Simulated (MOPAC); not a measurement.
A run for MOPAC: AM1 on CH3Cl (SMILES CCl), a point of a bond scan (R = 2.153 Å).

```
AM1 1SCF PRECISE CHARGE=0 THREADS=1
CH3Cl

C     -1.13203086 1    -0.05804105 1    -0.02637259 1
Cl     1.01784827 1     0.05218673 1     0.02371252 1
H     -1.42221607 1    -0.70023707 1    -0.85239315 1
H     -1.47516431 1    -0.47156717 1     0.91712554 1
H     -1.52253074 1     0.94518825 1    -0.16770178 1
```

The log:

```
*******************************************************************************
 **                                                                           **
 **                              MOPAC v23.2.5                                **
 **                                                                           **
 *******************************************************************************
 ** MOPAC's Digital Object Identifier: https://doi.org/10.5281/zenodo.6511958 **
 **                                                                           **
 ** Please cite the open-source release paper for use of this MOPAC version:  **
 ** J. E. Moussa and J. J. P. Stewart (2026)                                  **
 ** MOPAC: An open-source semiempirical molecular orbital program             **
 ** J. Open Source Softw., 11(119), 8025, https://doi.org/10.21105/joss.08025 **
 *******************************************************************************

                              AM1 CALCULATION RESULTS

 *******************************************************************************
 *  AM1        - The AM1 Hamiltonian to be used
 *
 *
 *
 *                 CHARGE ON SYSTEM = 0
 *
 *
 *
 *  PRECISE    - TIGHTER CRITERIA TO BE USED
 *  1SCF       - DO 1 SCF AND THEN STOP
 *  THREADS=1  - MULTI-THREADING NOT USED
 *  T=         - A TIME OF 172800.0 SECONDS REQUESTED
 *  DUMP=N     - RESTART FILE WRITTEN EVERY 7200.0 SECONDS REQUESTED
 *******************************************************************************
AM1 1SCF PRECISE CHARGE=0 THREADS=1
 CH3Cl

   ATOM   CHEMICAL          X               Y               Z
  NUMBER   SYMBOL      (ANGSTROMS)     (ANGSTROMS)     (ANGSTROMS)

     1       C         -1.13203086  *  -0.05804105  *  -0.02637259  *
     2      Cl          1.01784827  *   0.05218673  *   0.02371252  *
     3       H         -1.42221607  *  -0.70023707  *  -0.85239315  *
     4       H         -1.47516431  *  -0.47156717  *   0.91712554  *
     5       H         -1.52253074  *   0.94518825  *  -0.16770178  *



          CARTESIAN COORDINATES

    NO.       ATOM           X           Y           Z

     1         C         -1.1320     -0.0580     -0.0264
     2        Cl          1.0178      0.0522      0.0237
     3         H         -1.4222     -0.7002     -0.8524
     4         H         -1.4752     -0.4716      0.9171
     5         H         -1.5225      0.9452     -0.1677

  H: (AM1): M.J.S. DEWAR ET AL, J. AM. CHEM. SOC. 107 3902-3909 (1985)
  C: (AM1): M.J.S. DEWAR ET AL, J. AM. CHEM. SOC. 107 3902-3909 (1985)
 Cl: (AM1): M.J.S. DEWAR AND E. G. ZOEBISCH, THEOCHEM, 180, 1 (1988).

           Empirical Formula: C H3 Cl  =     5 atoms



      MOLECULAR POINT GROUP   :   C3v


      RHF CALCULATION, NO. OF DOUBLY OCCUPIED LEVELS = 7


 -------------------------------------------------------------------------------
 AM1 1SCF PRECISE CHARGE=0 THREADS=1
 CH3Cl



     1SCF WAS SPECIFIED, SO BFGS WAS NOT USED
     SCF FIELD WAS ACHIEVED


                              AM1 CALCULATION
                                                       MOPAC v23.2.5 Linux




          FINAL HEAT OF FORMATION =         12.55577 KCAL/MOL =      52.53336 KJ/MOL


          COSMO AREA              =         81.91 SQUARE ANGSTROMS
          COSMO VOLUME            =         63.56 CUBIC ANGSTROMS

          IONIZATION POTENTIAL    =         11.336621 EV
          HOMO LUMO ENERGIES (EV) =        -11.337 -0.438
          NO. OF FILLED LEVELS    =          7
          MOLECULAR WEIGHT        =         50.4877         POINT GROUP:  C3v

          MOLECULAR DIMENSIONS (Angstroms)

            Atom       Atom       Distance
            H     3   Cl     2     2.69956
            H     4    H     5     1.78502
            H     3    H     4     1.42879


          SCF CALCULATIONS        =          1





   ATOM   CHEMICAL          X               Y               Z
  NUMBER   SYMBOL      (ANGSTROMS)     (ANGSTROMS)     (ANGSTROMS)

     1       C         -1.13203086  *  -0.05804105  *  -0.02637259  *
     2      Cl          1.01784827  *   0.05218673  *   0.02371252  *
     3       H         -1.42221607  *  -0.70023707  *  -0.85239315  *
     4       H         -1.47516431  *  -0.47156717  *   0.91712554  *
     5       H         -1.52253074  *   0.94518825  *  -0.16770178  *

                             CARTESIAN COORDINATES

   1    C       -1.132030860    -0.058041050    -0.026372590
   2   Cl        1.017848270     0.052186730     0.023712520
   3    H       -1.422216070    -0.700237070    -0.852393150
   4    H       -1.475164310    -0.471567170     0.917125540
   5    H       -1.522530740     0.945188250    -0.167701780


           Empirical Formula: C H3 Cl  =     5 atoms



      MOLECULAR POINT GROUP   :   C3v


                  EIGENVALUES
 -35.41393 -28.96602 -14.82854 -14.82854 -12.93515 -11.33662 -11.33662  -0.43789
   3.64645   3.64645   3.86788


              NET ATOMIC CHARGES AND DIPOLE CONTRIBUTIONS

  ATOM NO.   TYPE          CHARGE      No. of ELECS.   s-Pop       p-Pop
    1          C          -0.052481        4.0525     1.27531     2.77717
    2         Cl          -0.258487        7.2585     1.99656     5.26193
    3          H           0.103661        0.8963     0.89634
    4          H           0.103656        0.8963     0.89634
    5          H           0.103651        0.8963     0.89635
 DIPOLE           X         Y         Z       TOTAL
 POINT-CHG.    -3.179    -0.163    -0.074     3.184
 HYBRID         0.077     0.004     0.002     0.077
 SUM           -3.102    -0.159    -0.072     3.106


          ATOMIC ORBITAL ELECTRON POPULATIONS

     Atom    s        px        py        pz
    1  C   1.27531   0.71110   1.03270   1.03337
    2 Cl   1.99656   1.26711   1.99665   1.99817
    3  H   0.89634
    4  H   0.89634
    5  H   0.89635

 **********************
 *                    *
 * JOB ENDED NORMALLY *
 *                    *
 **********************




 == MOPAC DONE ==
```

The run finished.

Cost: very roughly 0.020 core-seconds.
